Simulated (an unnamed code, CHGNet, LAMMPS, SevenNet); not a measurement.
## Ladder of methods for the surface energy (computed: mean of the (100), (110) and (111) faces) of fcc Pb

Reference value: 0.59 J/m² (measured, temperature not stated, estimated from liquid surface tension; average face, sources range from 0.52 to 0.60; as tabulated in Galanakis et al. (2002), arXiv:cond-mat/0110236).

```json
[
 {"level (code)": "Lennard-Jones jacobson2022 (LAMMPS)", "value (J/m²)": "1.11"},
 {"level (code)": "Morse jacobson2022 (LAMMPS)", "value (J/m²)": "1.14"},
 {"level (code)": "CHGNet 0.3.0 (CHGNet)", "value (J/m²)": "0.13"},
 {"level (code)": "SevenNet-0 (SevenNet)", "value (J/m²)": "0.20"},
 {"level (code)": "LDA (unnamed code)", "value (J/m²)": "[?]"},
 {"level (code)": "PBE (unnamed code)", "value (J/m²)": "0.30"},
 {"level (code)": "PBEsol (unnamed code)", "value (J/m²)": "[?]"}
]
```

Some entries are withheld; supply them.


- LDA (unnamed code), value (J/m²): 0.46
- PBEsol (unnamed code), value (J/m²): 0.41

Differences against the reference: Lennard-Jones jacobson2022 +88 %, Morse jacobson2022 +93 %, CHGNet 0.3.0 -78 %, SevenNet-0 -66 %, LDA -22 %, PBE -49 %, PBEsol -31 %.

Nearest, and too close to rank with a margin of 11.9 % (twice that across the reference) picked here for doubts on the reference and the settings, and for temperature and zero-point motion: LDA (-22 %), PBEsol (-31 %). The largest misses are Morse jacobson2022 (+93 %), Lennard-Jones jacobson2022 (+88 %) and CHGNet 0.3.0 (-78 %), too close to rank by the same margin. No level tried lands within 20 %. PBE commonly gives too low surface energies for metals.

Density-functional levels without +SOC have no spin–orbit coupling. Computed faces are unreconstructed. Each level is taken at its own relaxed cell. The unnamed code's density-functional and Hartree–Fock values are scalar-relativistic unless marked +SOC, with PAW data made under PBE.

Empirical potentials (Lennard-Jones jacobson2022, Morse jacobson2022) are fitted to chosen data, which need not cover the solid at hand: agreement can be built in, and what lay outside the fit can be far off. Machine-learned potentials (CHGNet 0.3.0, SevenNet-0) are trained on DFT data, which may include these solids.

Differences are worked out from the printed values.
